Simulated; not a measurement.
**CH4AlN: a few dozen steps of dynamics**

What does CH4AlN do in its first 100 fs at constant energy, with the temperature set to 1500 K?

Program: an electronic-structure code, Gaussian basis. Level of theory: BLYP/6-31G* with D3(BJ) with three-body dispersion. These are calculated values, not measurements.

## Step 1: Structure used throughout

An earlier PBE0-D4 in a triple-zeta def2 set relaxation fixed the geometry.

SMILES `[CH2]1[NH][AlH]1`, 7 atoms, charge 0, spin multiplicity 1.

Atoms are counted from 1 here; the program's logs count them from 0.

Bond lengths: C1–N2 1.507 Å, C1–Al3 1.919 Å, C1–H4 1.093 Å, C1–H5 1.093 Å, N2–Al3 1.720 Å, N2–H6 1.005 Å, Al3–H7 1.571 Å. Angles: N2–C1–Al3 58.8°, N2–C1–H4 115.4°, N2–C1–H5 115.4°, Al3–C1–H4 122.8°, Al3–C1–H5 122.8°, H4–C1–H5 110.7°, C1–N2–Al3 72.6°, C1–N2–H6 121.0°, Al3–N2–H6 166.4°, C1–Al3–N2 48.6°, C1–Al3–H7 166.1°, N2–Al3–H7 145.3°.

## Step 2: The run

File in.yaml:

```yaml
crystal:
  periodic: [false, false, false]
  atoms:
    - {symbol: C, position_ang: [-0.578581, -0.027232, -0.616287]}
    - {symbol: N, position_ang: [-0.125177, 0.516630, 0.714124]}
    - {symbol: Al, position_ang: [1.090303, -0.566768, 0.161325]}
    - {symbol: H, position_ang: [-1.474461, -0.652187, -0.586333]}
    - {symbol: H, position_ang: [-0.645067, 0.705651, -1.424082]}
    - {symbol: H, position_ang: [-0.688567, 1.174837, 1.222789]}
    - {symbol: H, position_ang: [2.482850, -1.218931, 0.482765]}
basis:
  gaussian: {orbitals: "6-31G*"}
hamiltonian: {xc: {name: BLYP}, dispersion: d3bjatm}
md: {timestep: 2 fs, n_steps: 50, ensemble: nve, temperature: 1500, initial_velocities: maxwell_boltzmann, seed: 116}
```

The run is started by

```
dft run in.yaml --threads 2 --pin off --events-out ev --progress --plain --max-ram 4352MiB
```

Standard output:

```text
Functional definition: BLYP
  name "BLYP"
  cite "Becke, Phys. Rev. A 38, 3098 (1988) doi:10.1103/PhysRevA.38.3098"
  cite "Lee, Yang & Parr, Phys. Rev. B 37, 785 (1988) doi:10.1103/PhysRevB.37.785"
  parameter beta = 0.0042
  parameter a = 0.04918
  parameter b = 0.132
  parameter c = 0.2533
  parameter d = 0.349
  exchange = b88_x(beta = beta)
  correlation = lyp_c(a = a, b = b, c = c, d = d)
727 factors; their error is unknown
mean field evaluation 1: about -9172.0997 eV, gradient 7.6e1 eV
mean field evaluation 2: about -9059.3433 eV, gradient 1.8e2 eV
mean field evaluation 4: about -9184.6856 eV, gradient 2.2e1 eV
mean field evaluation 8: about -9185.9176 eV, gradient 1.1e-1 eV
mean field evaluation 16: about -9185.8839 eV, gradient 1.3e-4 eV
mean field -9185.88385054 eV, -337.5750050915 hartree, gradient 3.5e-5 eV, S^2 0.000000; 0 other end points of the search recorded, 0 dependent functions left out
the calculation of the forces begins
reference -9185.88414207 eV, -337.5750158053 hartree; 15, 15 occupied and 42, 42 virtual orbitals, 727 factors
md step     0: t =     0.00 fs  T =  1500.0 K  F+E_penalty+E_count = -9186.10795713 eV  E_kin = 0.969450 eV  conserved = -9185.13850714 eV  (27 SCF iters)
these checks for a lower state are left out or cut short: starts, cluster_reference, orbital_swaps, neighbouring_geometries, increment
727 factors; their error is unknown
mean field -9185.73602859 eV, -337.5695727353 hartree, gradient 1.1e-5 eV, S^2 0.000000; 0 other end points of the search recorded, 0 dependent functions left out
the calculation of the forces begins
reference -9185.73632046 eV, -337.5695834613 hartree; 15, 15 occupied and 42, 42 virtual orbitals, 727 factors
md step     1: t =     2.00 fs  T =  1339.4 K  F+E_penalty+E_count = -9185.96060083 eV  E_kin = 0.865645 eV  conserved = -9185.09495626 eV  (29 SCF iters, 5 dispersion substeps)
these checks for a lower state are left out or cut short: starts, cluster_reference, orbital_swaps, neighbouring_geometries, increment
727 factors; their error is unknown
mean field evaluation 32: about -9185.6196 eV, gradient 1.2e-5 eV
mean field -9185.61955011 eV, -337.5652922298 hartree, gradient 1.2e-5 eV, S^2 0.000000; 0 other end points of the search recorded, 0 dependent functions left out
the calculation of the forces begins
reference -9185.61984315 eV, -337.5653029989 hartree; 15, 15 occupied and 42, 42 virtual orbitals, 727 factors
md step     2: t =     4.00 fs  T =  1125.4 K  F+E_penalty+E_count = -9185.84304020 eV  E_kin = 0.727314 eV  conserved = -9185.11572643 eV  (29 SCF iters, 5 dispersion substeps)
[... from here on, the SCF cycles and remarks between the steps are left out ...]
md step     3: t =     6.00 fs  T =   802.2 K  F+E_penalty+E_count = -9185.60656964 eV  E_kin = 0.518486 eV  conserved = -9185.08808369 eV  (30 SCF iters, 5 dispersion substeps)
md step     4: t =     8.00 fs  T =   711.8 K  F+E_penalty+E_count = -9185.57654178 eV  E_kin = 0.460045 eV  conserved = -9185.11649635 eV  (29 SCF iters, 5 dispersion substeps)
md step     5: t =    10.00 fs  T =   542.8 K  F+E_penalty+E_count = -9185.43506543 eV  E_kin = 0.350826 eV  conserved = -9185.08423933 eV  (30 SCF iters, 5 dispersion substeps)
md step     6: t =    12.00 fs  T =   471.9 K  F+E_penalty+E_count = -9185.42054244 eV  E_kin = 0.304987 eV  conserved = -9185.11555544 eV  (29 SCF iters, 5 dispersion substeps)
md step     7: t =    14.00 fs  T =   350.3 K  F+E_penalty+E_count = -9185.32505098 eV  E_kin = 0.226415 eV  conserved = -9185.09863564 eV  (29 SCF iters, 5 dispersion substeps)
md step     8: t =    16.00 fs  T =   327.8 K  F+E_penalty+E_count = -9185.31995170 eV  E_kin = 0.211844 eV  conserved = -9185.10810730 eV  (29 SCF iters, 5 dispersion substeps)
md step     9: t =    18.00 fs  T =   289.8 K  F+E_penalty+E_count = -9185.28491079 eV  E_kin = 0.187282 eV  conserved = -9185.09762894 eV  (30 SCF iters, 5 dispersion substeps)
md step    10: t =    20.00 fs  T =   373.0 K  F+E_penalty+E_count = -9185.36262634 eV  E_kin = 0.241044 eV  conserved = -9185.12158240 eV  (30 SCF iters, 5 dispersion substeps)
md step    11: t =    22.00 fs  T =   419.7 K  F+E_penalty+E_count = -9185.37495082 eV  E_kin = 0.271282 eV  conserved = -9185.10366894 eV  (29 SCF iters, 5 dispersion substeps)
md step    12: t =    24.00 fs  T =   476.3 K  F+E_penalty+E_count = -9185.41729676 eV  E_kin = 0.307842 eV  conserved = -9185.10945430 eV  (29 SCF iters, 5 dispersion substeps)
md step    13: t =    26.00 fs  T =   473.7 K  F+E_penalty+E_count = -9185.42824446 eV  E_kin = 0.306172 eV  conserved = -9185.12207244 eV  (29 SCF iters, 5 dispersion substeps)
md step    14: t =    28.00 fs  T =   406.5 K  F+E_penalty+E_count = -9185.35107666 eV  E_kin = 0.262724 eV  conserved = -9185.08835315 eV  (29 SCF iters, 5 dispersion substeps)
md step    15: t =    30.00 fs  T =   511.6 K  F+E_penalty+E_count = -9185.44582017 eV  E_kin = 0.330622 eV  conserved = -9185.11519784 eV  (29 SCF iters, 5 dispersion substeps)
md step    16: t =    32.00 fs  T =   498.6 K  F+E_penalty+E_count = -9185.41490175 eV  E_kin = 0.322240 eV  conserved = -9185.09266140 eV  (30 SCF iters, 5 dispersion substeps)
md step    17: t =    34.00 fs  T =   611.9 K  F+E_penalty+E_count = -9185.51243412 eV  E_kin = 0.395451 eV  conserved = -9185.11698358 eV  (29 SCF iters, 5 dispersion substeps)
md step    18: t =    36.00 fs  T =   602.6 K  F+E_penalty+E_count = -9185.47543210 eV  E_kin = 0.389451 eV  conserved = -9185.08598142 eV  (27 SCF iters, 5 dispersion substeps)
md step    19: t =    38.00 fs  T =   718.3 K  F+E_penalty+E_count = -9185.57959538 eV  E_kin = 0.464225 eV  conserved = -9185.11537025 eV  (31 SCF iters, 5 dispersion substeps)
md step    20: t =    40.00 fs  T =   843.8 K  F+E_penalty+E_count = -9185.64729929 eV  E_kin = 0.545336 eV  conserved = -9185.10196305 eV  (30 SCF iters, 5 dispersion substeps)
md step    21: t =    42.00 fs  T =  1027.5 K  F+E_penalty+E_count = -9185.77540809 eV  E_kin = 0.664090 eV  conserved = -9185.11131781 eV  (29 SCF iters, 5 dispersion substeps)
md step    22: t =    44.00 fs  T =  1134.1 K  F+E_penalty+E_count = -9185.84856528 eV  E_kin = 0.732983 eV  conserved = -9185.11558263 eV  (28 SCF iters, 5 dispersion substeps)
md step    23: t =    46.00 fs  T =  1152.0 K  F+E_penalty+E_count = -9185.86386717 eV  E_kin = 0.744524 eV  conserved = -9185.11934347 eV  (29 SCF iters, 5 dispersion substeps)
md step    24: t =    48.00 fs  T =  1012.3 K  F+E_penalty+E_count = -9185.76571462 eV  E_kin = 0.654257 eV  conserved = -9185.11145746 eV  (29 SCF iters, 5 dispersion substeps)
md step    25: t =    50.00 fs  T =   831.2 K  F+E_penalty+E_count = -9185.63207721 eV  E_kin = 0.537228 eV  conserved = -9185.09484970 eV  (29 SCF iters, 5 dispersion substeps)
md step    26: t =    52.00 fs  T =   882.3 K  F+E_penalty+E_count = -9185.68940634 eV  E_kin = 0.570248 eV  conserved = -9185.11915800 eV  (29 SCF iters, 5 dispersion substeps)
md step    27: t =    54.00 fs  T =   882.9 K  F+E_penalty+E_count = -9185.65806451 eV  E_kin = 0.570605 eV  conserved = -9185.08745947 eV  (29 SCF iters, 5 dispersion substeps)
md step    28: t =    56.00 fs  T =  1003.6 K  F+E_penalty+E_count = -9185.78127462 eV  E_kin = 0.648657 eV  conserved = -9185.13261811 eV  (29 SCF iters, 5 dispersion substeps)
md step    29: t =    58.00 fs  T =   869.7 K  F+E_penalty+E_count = -9185.67129175 eV  E_kin = 0.562119 eV  conserved = -9185.10917260 eV  (30 SCF iters, 5 dispersion substeps)
md step    30: t =    60.00 fs  T =   707.4 K  F+E_penalty+E_count = -9185.55955131 eV  E_kin = 0.457193 eV  conserved = -9185.10235791 eV  (30 SCF iters, 5 dispersion substeps)
md step    31: t =    62.00 fs  T =   628.3 K  F+E_penalty+E_count = -9185.53055911 eV  E_kin = 0.406077 eV  conserved = -9185.12448168 eV  (30 SCF iters, 5 dispersion substeps)
md step    32: t =    64.00 fs  T =   477.7 K  F+E_penalty+E_count = -9185.39667465 eV  E_kin = 0.308767 eV  conserved = -9185.08790762 eV  (29 SCF iters, 5 dispersion substeps)
md step    33: t =    66.00 fs  T =   526.6 K  F+E_penalty+E_count = -9185.45639115 eV  E_kin = 0.340373 eV  conserved = -9185.11601804 eV  (30 SCF iters, 5 dispersion substeps)
md step    34: t =    68.00 fs  T =   500.7 K  F+E_penalty+E_count = -9185.42461070 eV  E_kin = 0.323632 eV  conserved = -9185.10097895 eV  (31 SCF iters, 5 dispersion substeps)
md step    35: t =    70.00 fs  T =   559.1 K  F+E_penalty+E_count = -9185.46866052 eV  E_kin = 0.361371 eV  conserved = -9185.10728985 eV  (31 SCF iters, 5 dispersion substeps)
md step    36: t =    72.00 fs  T =   637.3 K  F+E_penalty+E_count = -9185.51318663 eV  E_kin = 0.411907 eV  conserved = -9185.10127991 eV  (29 SCF iters, 5 dispersion substeps)
md step    37: t =    74.00 fs  T =   770.1 K  F+E_penalty+E_count = -9185.62088272 eV  E_kin = 0.497725 eV  conserved = -9185.12315806 eV  (29 SCF iters, 5 dispersion substeps)
md step    38: t =    76.00 fs  T =   796.0 K  F+E_penalty+E_count = -9185.62564781 eV  E_kin = 0.514443 eV  conserved = -9185.11120507 eV  (30 SCF iters, 5 dispersion substeps)
md step    39: t =    78.00 fs  T =   725.3 K  F+E_penalty+E_count = -9185.58371204 eV  E_kin = 0.468740 eV  conserved = -9185.11497208 eV  (30 SCF iters, 5 dispersion substeps)
md step    40: t =    80.00 fs  T =   551.5 K  F+E_penalty+E_count = -9185.47568666 eV  E_kin = 0.356464 eV  conserved = -9185.11922310 eV  (29 SCF iters, 5 dispersion substeps)
md step    41: t =    82.00 fs  T =   414.6 K  F+E_penalty+E_count = -9185.34928075 eV  E_kin = 0.267965 eV  conserved = -9185.08131609 eV  (29 SCF iters, 5 dispersion substeps)
md step    42: t =    84.00 fs  T =   578.5 K  F+E_penalty+E_count = -9185.49050125 eV  E_kin = 0.373892 eV  conserved = -9185.11660943 eV  (29 SCF iters, 5 dispersion substeps)
md step    43: t =    86.00 fs  T =   720.5 K  F+E_penalty+E_count = -9185.55352069 eV  E_kin = 0.465663 eV  conserved = -9185.08785752 eV  (29 SCF iters, 5 dispersion substeps)
md step    44: t =    88.00 fs  T =  1097.5 K  F+E_penalty+E_count = -9185.83445828 eV  E_kin = 0.709333 eV  conserved = -9185.12512552 eV  (29 SCF iters, 5 dispersion substeps)
md step    45: t =    90.00 fs  T =  1222.1 K  F+E_penalty+E_count = -9185.89283383 eV  E_kin = 0.789822 eV  conserved = -9185.10301171 eV  (28 SCF iters, 5 dispersion substeps)
md step    46: t =    92.00 fs  T =  1227.8 K  F+E_penalty+E_count = -9185.91376825 eV  E_kin = 0.793528 eV  conserved = -9185.12024026 eV  (29 SCF iters, 5 dispersion substeps)
md step    47: t =    94.00 fs  T =  1119.1 K  F+E_penalty+E_count = -9185.83653412 eV  E_kin = 0.723267 eV  conserved = -9185.11326742 eV  (29 SCF iters, 5 dispersion substeps)
md step    48: t =    96.00 fs  T =   938.1 K  F+E_penalty+E_count = -9185.70545295 eV  E_kin = 0.606317 eV  conserved = -9185.09913637 eV  (29 SCF iters, 5 dispersion substeps)
md step    49: t =    98.00 fs  T =   894.8 K  F+E_penalty+E_count = -9185.69881511 eV  E_kin = 0.578322 eV  conserved = -9185.12049338 eV  (29 SCF iters, 5 dispersion substeps)
these checks for a lower state are left out or cut short: starts, cluster_reference, orbital_swaps, neighbouring_geometries, increment
727 factors; their error is unknown
mean field -9185.40598814 eV, -337.5574439725 hartree, gradient 1.2e-5 eV, S^2 0.000000; 0 other end points of the search recorded, 0 dependent functions left out
the calculation of the forces begins
reference -9185.40628916 eV, -337.5574550345 hartree; 15, 15 occupied and 42, 42 virtual orbitals, 727 factors
727 factors; their error is unknown
mean field evaluation 416: about -9185.4413 eV, gradient 1.6e-1 eV
mean field -9185.40598814 eV, -337.5574439725 hartree, gradient 3.7e-5 eV, S^2 0.000000; 1 other end points of the search recorded, 0 dependent functions left out
the calculation of the forces begins
reference -9185.40628916 eV, -337.5574550345 hartree; 15, 15 occupied and 42, 42 virtual orbitals, 727 factors
md step    50: t =   100.00 fs  T =   818.6 K  F+E_penalty+E_count = -9185.62649914 eV  E_kin = 0.529058 eV  conserved = -9185.09744148 eV  (29 SCF iters, 5 dispersion substeps)
Total energy: -9185.62680016 eV, -337.5655586643 hartree
Atom 0 at    -0.582229    -0.055258    -0.669528 Å, force     0.585581    -0.119895     0.649947 eV/Å
Atom 1 at    -0.132980     0.674078     0.775408 Å, force     2.367181    -2.906794    -3.345026 eV/Å
Atom 2 at     1.099571    -0.613866     0.165274 Å, force    -0.682851     1.009833     0.460160 eV/Å
Atom 3 at    -1.399741    -0.823161    -0.615454 Å, force     0.203224     0.761028     0.101268 eV/Å
Atom 4 at    -0.669891     0.615225    -1.555834 Å, force    -0.071813    -0.143267     0.593673 eV/Å
Atom 5 at    -0.918678     1.029457     1.230932 Å, force    -1.603310     0.845424     1.403401 eV/Å
Atom 6 at     2.566874    -1.405381     0.312603 Å, force    -0.798013     0.553669     0.136577 eV/Å
Dipole moment:    -0.016010    -0.172843     0.032289 e Å
```

Run time: 32 s. Hardware: 2 threads of Arm Neoverse V2, shared host.

## Step 3: The trajectory

Every 4 steps, with energies from the start:

```csv
time (fs),T (K),potential (meV),conserved (meV),C1–N2 (Å)
0.0,1500,0.0,0.00,1.507
8.0,712,531.4,22.01,1.750
16.0,328,788.0,30.40,1.920
24.0,476,690.7,29.05,1.947
32.0,499,693.1,45.85,1.858
40.0,844,460.7,36.54,1.665
48.0,1012,342.2,27.05,1.403
56.0,1004,326.7,5.89,1.419
64.0,478,711.3,50.60,1.592
72.0,637,594.8,37.23,1.576
80.0,552,632.3,19.28,1.447
88.0,1098,273.5,13.38,1.451
96.0,938,402.5,39.37,1.616
```

Positions (Å) and forces (eV/Å) at 100.0 fs:

```xyz
7

C    -0.582   -0.055   -0.670    0.586   -0.120    0.650
N    -0.133    0.674    0.775    2.367   -2.907   -3.345
Al    1.100   -0.614    0.165   -0.683    1.010    0.460
H    -1.400   -0.823   -0.615    0.203    0.761    0.101
H    -0.670    0.615   -1.556   -0.072   -0.143    0.594
H    -0.919    1.029    1.231   -1.603    0.845    1.403
H     2.567   -1.405    0.313   -0.798    0.554    0.137
```

## Step 4: Results

```
                              quantity                           value
                                length              50 steps of 2.0 fs
     temperature, first and last frame                     1500, 819 K
              temperature, second half  mean 784 K, from 415 to 1228 K
                swing of the potential                         823 meV
largest change of the conserved energy                       57.19 meV
                        range of C1–N2                1.360 to 1.955 Å
```

**Reading.** From 1500 K at the start the temperature swings between 290 and 1500 K: with 7 atoms it has no steady value yet; starting near a minimum, about half of the kinetic energy flows into the potential. The conserved energy moves by 57.19 meV, 6.9 % of the potential's swing. C1–N2 swings most, by 0.59 Å; no bond breaks. A run of 100 fs gives no averages.
